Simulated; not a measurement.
Species: thiophene, C4H4S, net charge 0, singlet state. SMILES: c1cccs1
Coordinates optimised at B3LYP-D3(BJ)/def2-TZVP:
```
C
C 1 1.3651
H 2 1.0774 1 128.21
H 1 1.0803 2 123.42 3 0.00
C 1 1.4223 4 124.03 2 180.00
C 5 1.3651 1 112.56 4 -180.00
H 6 1.0774 5 128.21 1 -180.00
H 5 1.0803 6 123.42 7 0.00
S 6 1.7182 7 120.29 5 -180.00
```

Wanted: enthalpy of formation at 298 K, in kcal/mol. Terms: non-relativistic; 6-31G* and kin with 6d, 5d where marked; no dispersion term unless named; open shells spin-unrestricted; spin-orbit terms left out. Ab initio and DFT rows: single points at B3LYP-D3(BJ) geometries, with unscaled harmonic terms from B3LYP/6-31G* at its own minima, enthalpies of formation by atomisation with measured atoms.

```tsv
species	coefficient	E at B3LYP/6-31G*, Eh	E at PBE0/def2-TZVPD, Eh	H(298 K) - E, kcal/mol
c1ccsc1	+1	-553.00224	-552.75499	45.12
C atom	-4	-37.84628	-37.80543	-
H atom	-4	-0.50027	-0.50104	-
S atom	-1	-398.10499	-397.97420	-
```

The atoms take no thermal term, since their enthalpies of formation at 0 K are used: the result is the sum of coefficient times E, plus the molecule's thermal term, plus number times (enthalpy of formation minus H(298) - H(0)) over the atoms. Measured values of the atoms (G2/97 table in ASE), kcal/mol:

```tsv
atom	number	enthalpy of formation of the gas at 0 K	H(298) - H(0) of the element's standard state
C	4	169.98	0.25
H	4	51.63	1.01
S	1	65.66	1.05
```

Measured values: G2/97 table in ASE (Curtiss et al.); they hold spin-orbit and core effects, anharmonicity.  Value to compare with, the measured value: 27.5 kcal/mol. 1 Eh = 627.5095 kcal/mol.

### Question
Compute it at each level from the table, and compare with the measured value.

### Answer

- B3LYP/6-31G*: the sum of coefficient times E is -1.51105 Eh, or -948.20 kcal/mol; the thermal terms add 45.12; the atoms' measured terms add 946.01. Result: 42.9 kcal/mol. Its error against the measured value is 15.4 kcal/mol.
- PBE0/def2-TZVPD: the sum of coefficient times E is -1.55491 Eh, or -975.72 kcal/mol; the thermal terms add 45.12; the atoms' measured terms add 946.01. Result: 15.4 kcal/mol. Its error against the measured value is -12.1 kcal/mol.
